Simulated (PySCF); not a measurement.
# Solver options tried on PN⁺, part 2 of 2

PySCF 2.14.0; each run moves one setting of the base script, with the edits that it forces. The steps go on from the part before.

**5. Point-group symmetry off**

Edit 3 changes point-group symmetry: on → off.

The input, input.py:

```python
from pyscf import gto, dft

mol = gto.M(
    atom='P 0 0 0; N 0 0 1.638',
    basis='minao',
    charge=1,
    spin=1,
    verbose=4,
)
mf = dft.UKS(mol, xc='revpbe')
mf.kernel()
mf.dip_moment()
print('orbital energies (hartree):', [e[max(0, n-3):n+3].round(4) for e, n in zip(mf.mo_energy, mol.nelec)])
```

The run is started by

```
$ OMP_NUM_THREADS=1 python input.py
```

What it wrote:

```text
PySCF version 2.14.0

[INPUT] verbose = 4
[INPUT] num. atoms = 2
[INPUT] num. electrons = 21
[INPUT] charge = 1
[INPUT] spin (= nelec alpha-beta = 2S) = 1
[INPUT] symmetry False subgroup None
[INPUT] Mole.unit = angstrom
[INPUT] Symbol           X                Y                Z      unit          X                Y                Z       unit  Magmom
[INPUT]  1 P      0.000000000000   0.000000000000   0.000000000000 AA    0.000000000000   0.000000000000   0.000000000000 Bohr   0.0
[INPUT]  2 N      0.000000000000   0.000000000000   1.638000000000 AA    0.000000000000   0.000000000000   3.095371392038 Bohr   0.0

nuclear repulsion = 33.9216160846154
number of shells = 4
number of NR pGTOs = 67
number of NR cGTOs = 14
basis = minao
ecp = {}

******** <class 'pyscf.dft.uks.UKS'> ********
method = UKS
initial guess = minao
damping factor = 0
level_shift factor = 0
DIIS = <class 'pyscf.scf.diis.CDIIS'>
diis_start_cycle = 1
diis_space = 8
diis_damp = 0
SCF conv_tol = 1e-09
SCF conv_tol_grad = None
SCF max_cycles = 50
direct_scf = True
direct_scf_tol = 1e-13
number electrons alpha = 11  beta = 10
XC library pyscf.dft.libxc version 7.0.0
    S. Lehtola, C. Steigemann, M. J.T. Oliveira, and M. A.L. Marques.,  SoftwareX 7, 1–5 (2018)
XC functionals = revpbe
    Y. Zhang and W. Yang.,  Phys. Rev. Lett. 80, 890 (1998)
    J. P. Perdew, K. Burke, and M. Ernzerhof.,  Phys. Rev. Lett. 77, 3865 (1996)
    J. P. Perdew, K. Burke, and M. Ernzerhof.,  Phys. Rev. Lett. 78, 1396 (1997)
radial grids:
    Treutler-Ahlrichs [JCP 102, 346 (1995); DOI:10.1063/1.469408] (M4) radial grids

becke partition: Becke, JCP 88, 2547 (1988); DOI:10.1063/1.454033
pruning grids: <function nwchem_prune>
grids dens level: 3
symmetrized grids: False
atomic radii adjust function: <function treutler_atomic_radii_adjust>
small_rho_cutoff = 0
Set gradient conv threshold to 3.16228e-05
tot grids = 33088
init E= -395.953836981961
[... the frontier-level lines of each cycle are left out ...]

cycle= 1 E= -395.34387646159  delta_E= 0.61  |g|= 0.366  |ddm|= 1.72
cycle= 2 E= -393.606130368619  delta_E= 1.74  |g|= 1.23  |ddm|= 2.19
cycle= 3 E= -395.337227457946  delta_E= -1.73  |g|= 0.388  |ddm|= 2.23
cycle= 4 E= -395.315541216968  delta_E= 0.0217  |g|= 0.42  |ddm|= 0.103
cycle= 5 E= -395.352766630358  delta_E= -0.0372  |g|= 0.355  |ddm|= 0.241
cycle= 6 E= -395.387939807556  delta_E= -0.0352  |g|= 0.26  |ddm|= 0.342
cycle= 7 E= -395.423509434271  delta_E= -0.0356  |g|= 0.052  |ddm|= 0.398
cycle= 8 E= -395.428885923642  delta_E= -0.00538  |g|= 0.056  |ddm|= 0.143
cycle= 9 E= -395.442657315975  delta_E= -0.0138  |g|= 0.0167  |ddm|= 0.453
cycle= 10 E= -395.446160302033  delta_E= -0.0035  |g|= 0.00583  |ddm|= 0.292
cycle= 11 E= -395.446583981329  delta_E= -0.000424  |g|= 0.00656  |ddm|= 0.188
cycle= 12 E= -395.446644865917  delta_E= -6.09e-05  |g|= 0.000235  |ddm|= 0.0403
cycle= 13 E= -395.446644885953  delta_E= -2e-08  |g|= 0.000173  |ddm|= 0.000534
cycle= 14 E= -395.446644949456  delta_E= -6.35e-08  |g|= 7.9e-05  |ddm|= 0.0016
cycle= 15 E= -395.44664495393  delta_E= -4.47e-09  |g|= 1.56e-06  |ddm|= 0.00015
cycle= 16 E= -395.446644953938  delta_E= -7.22e-12  |g|= 1.35e-06  |ddm|= 2.15e-05
Extra cycle  E= -395.446644953883  delta_E= 5.49e-11  |g|= 9.08e-06  |ddm|= 1.13e-05
converged SCF energy = -395.446644953883  <S^2> = 0.80871897  2S+1 = 2.0578814

WARN: System has nonzero charge 1; the dipole moment is origin-dependent.
Location of origin: [0. 0. 0.]

Dipole moment(X, Y, Z, Debye):  0.00000,  0.00000,  0.55744
orbital energies (hartree): [array([-0.7139, -0.6743, -0.6743, -0.5125, -0.5125, -0.2992]), array([-0.8408, -0.654 , -0.654 , -0.6252, -0.4983, -0.4983])]
```

Run time: 1.6 s. Hardware: 1 thread of Arm Neoverse V1, shared host.

Result: E(SCF) = -395.446645 Eh (no change), ⟨S²⟩ = 0.809.

**6. Initial guess 1e**

Edit 4 changes initial guess: minao → 1e.

The input, input.py:

```python
from pyscf import gto, dft

mol = gto.M(
    atom='P 0 0 0; N 0 0 1.638',
    basis='minao',
    charge=1,
    spin=1,
    symmetry=True,
    verbose=4,
)
mf = dft.UKS(mol, xc='revpbe')
mf.init_guess = '1e'
mf.kernel()
mf.dip_moment()
print('orbital energies (hartree):', [e[max(0, n-3):n+3].round(4) for e, n in zip(mf.mo_energy, mol.nelec)])
```

The run is started by

```
$ OMP_NUM_THREADS=1 python input.py
```

What it wrote:

```text
[lines on the frontier levels of each cycle are left out]
PySCF version 2.14.0

[INPUT] verbose = 4
[INPUT] num. atoms = 2
[INPUT] num. electrons = 21
[INPUT] charge = 1
[INPUT] spin (= nelec alpha-beta = 2S) = 1
[INPUT] symmetry True subgroup None
[INPUT] Mole.unit = angstrom
[INPUT] Symbol           X                Y                Z      unit          X                Y                Z       unit  Magmom
[INPUT]  1 P      0.000000000000   0.000000000000   0.000000000000 AA    0.000000000000   0.000000000000   0.000000000000 Bohr   0.0
[INPUT]  2 N      0.000000000000   0.000000000000   1.638000000000 AA    0.000000000000   0.000000000000   3.095371392038 Bohr   0.0

nuclear repulsion = 33.9216160846154
point group symmetry = Coov
symmetry origin: [0.        0.        0.9848909]
symmetry axis x: [1. 0. 0.]
symmetry axis y: [0. 1. 0.]
symmetry axis z: [0. 0. 1.]
num. orbitals of irrep A1 = 8
num. orbitals of irrep E1x = 3
num. orbitals of irrep E1y = 3
number of shells = 4
number of NR pGTOs = 67
number of NR cGTOs = 14
basis = minao
ecp = {}

******** <class 'pyscf.dft.uks_symm.SymAdaptedUKS'> ********
method = SymAdaptedUKS
initial guess = 1e
damping factor = 0
level_shift factor = 0
DIIS = <class 'pyscf.scf.diis.CDIIS'>
diis_start_cycle = 1
diis_space = 8
diis_damp = 0
SCF conv_tol = 1e-09
SCF conv_tol_grad = None
SCF max_cycles = 50
direct_scf = True
direct_scf_tol = 1e-13
number electrons alpha = 11  beta = 10
XC library pyscf.dft.libxc version 7.0.0
    S. Lehtola, C. Steigemann, M. J.T. Oliveira, and M. A.L. Marques.,  SoftwareX 7, 1–5 (2018)
XC functionals = revpbe
    Y. Zhang and W. Yang.,  Phys. Rev. Lett. 80, 890 (1998)
    J. P. Perdew, K. Burke, and M. Ernzerhof.,  Phys. Rev. Lett. 77, 3865 (1996)
    J. P. Perdew, K. Burke, and M. Ernzerhof.,  Phys. Rev. Lett. 78, 1396 (1997)
radial grids:
    Treutler-Ahlrichs [JCP 102, 346 (1995); DOI:10.1063/1.469408] (M4) radial grids

becke partition: Becke, JCP 88, 2547 (1988); DOI:10.1063/1.454033
pruning grids: <function nwchem_prune>
grids dens level: 3
symmetrized grids: True
atomic radii adjust function: <function treutler_atomic_radii_adjust>
small_rho_cutoff = 0
Freeze 0 electrons in irreps []
    21 free electrons in irreps A1 E1x E1y
Set gradient conv threshold to 3.16228e-05
Initial guess from hcore.

tot grids = 33088
init E= -393.494291705694
cycle= 1 E= -392.011213558763  delta_E= 1.48  |g|= 1.33  |ddm|=  4.7
cycle= 2 E= -392.093015261267  delta_E= -0.0818  |g|= 0.826  |ddm|= 4.43
cycle= 3 E= -392.948975367298  delta_E= -0.856  |g|=  1.3  |ddm|=  4.2
cycle= 4 E= -392.908316026839  delta_E= 0.0407  |g|=  1.3  |ddm|= 0.0372
cycle= 5 E= -393.077464999324  delta_E= -0.169  |g|=  1.3  |ddm|= 0.176
cycle= 6 E= -393.18867169929  delta_E= -0.111  |g|= 1.29  |ddm|= 0.0988
cycle= 7 E= -393.463522199711  delta_E= -0.275  |g|= 1.27  |ddm|= 0.21
cycle= 8 E= -393.732977287525  delta_E= -0.269  |g|= 1.24  |ddm|= 0.215
cycle= 9 E= -393.509539779537  delta_E= 0.223  |g|= 1.27  |ddm|= 0.181
cycle= 10 E= -393.54954973653  delta_E= -0.04  |g|= 1.25  |ddm|= 0.0493
cycle= 11 E= -392.892452872691  delta_E= 0.657  |g|= 1.01  |ddm|=  3.6
cycle= 12 E= -393.866716396478  delta_E= -0.974  |g|= 1.06  |ddm|= 1.09
cycle= 13 E= -394.685100325136  delta_E= -0.818  |g|= 0.872  |ddm|= 0.793
cycle= 14 E= -395.153084113557  delta_E= -0.468  |g|= 0.652  |ddm|= 1.83
cycle= 15 E= -395.176125155531  delta_E= -0.023  |g|= 0.627  |ddm|= 0.0502
cycle= 16 E= -395.272038609339  delta_E= -0.0959  |g|= 0.51  |ddm|= 0.151
cycle= 17 E= -395.445868807306  delta_E= -0.174  |g|= 0.00926  |ddm|= 0.613
cycle= 18 E= -395.445600402253  delta_E= 0.000268  |g|= 0.0324  |ddm|= 0.0729
cycle= 19 E= -395.445572765219  delta_E= 2.76e-05  |g|= 0.0357  |ddm|= 0.025
cycle= 20 E= -395.446639878256  delta_E= -0.00107  |g|= 0.00261  |ddm|= 0.106
cycle= 21 E= -395.446644765473  delta_E= -4.89e-06  |g|= 0.000102  |ddm|= 0.00334
cycle= 22 E= -395.446644951878  delta_E= -1.86e-07  |g|= 2.41e-05  |ddm|= 0.00264
cycle= 23 E= -395.446644953853  delta_E= -1.97e-09  |g|= 2.36e-06  |ddm|= 0.000219
cycle= 24 E= -395.446644953937  delta_E= -8.4e-11  |g|= 1.9e-07  |ddm|= 5.76e-05
Extra cycle  E= -395.446644953936  delta_E= 3.41e-13  |g|= 8.35e-07  |ddm|= 1.53e-06
converged SCF energy = -395.446644953936  <S^2> = 0.80871685  2S+1 = 2.0578793

WARN: System has nonzero charge 1; the dipole moment is origin-dependent.
Location of origin: [0. 0. 0.]

Dipole moment(X, Y, Z, Debye):  0.00000,  0.00000,  0.55756
orbital energies (hartree): [array([-0.7139, -0.6743, -0.6743, -0.5125, -0.5125, -0.2992]), array([-0.8408, -0.654 , -0.654 , -0.6252, -0.4983, -0.4983])]
```

Wall time 2 s (1 thread of Arm Neoverse V1, shared host).

This run: E(SCF) = -395.446645 Eh (no change), 24 cycles, ⟨S²⟩ = 0.809.

**7. Side by side**

What follows sums up all 2 parts.

```tsv
run	E(SCF) (hartree)	from base (eV)	cycles	gap, α spin (eV)
base	-395.446645	0	16	4.40
smearing width 0.2 hartree (poor choice)	-394.907785	not comparable	9	n/a
initial guess atom	-395.446645	0.0000	17	4.40
point-group symmetry off	-395.446645	0.0000	16	4.40
initial guess 1e	-395.446645	0.0000	24	4.40
```

Wall time on 1 thread of Arm Neoverse V1, shared host, start-up included: base 1.7 s; smearing width 0.2 hartree (poor choice) 1.3 s; initial guess atom 1.7 s; point-group symmetry off 1.6 s; initial guess 1e 2 s.

Distance from each run's final energy (log10 hartree) by cycle:

```tsv
run	cycle 1	cycle 2	cycle 3	cycle 5	cycle 8	cycle 12
base	-1.0	0.3	-1.0	-1.0	-1.8	-7.1
smearing width 0.2 hartree (poor choice)	-2.1	-1.9	-3.4	-5.0	-9.3	done
initial guess atom	-0.9	0.3	-0.9	-0.9	-1.7	-4.1
point-group symmetry off	-1.0	0.3	-1.0	-1.0	-1.8	-7.1
initial guess 1e	0.5	0.5	0.4	0.4	0.2	0.2
```

**Reading.** No change of the SCF energy comes from initial guess atom or point-group symmetry off or initial guess 1e. The base needs 16 cycles and the run with initial guess 1e needs 24. Rows marked «poor choice» come from settings spoiled on purpose.
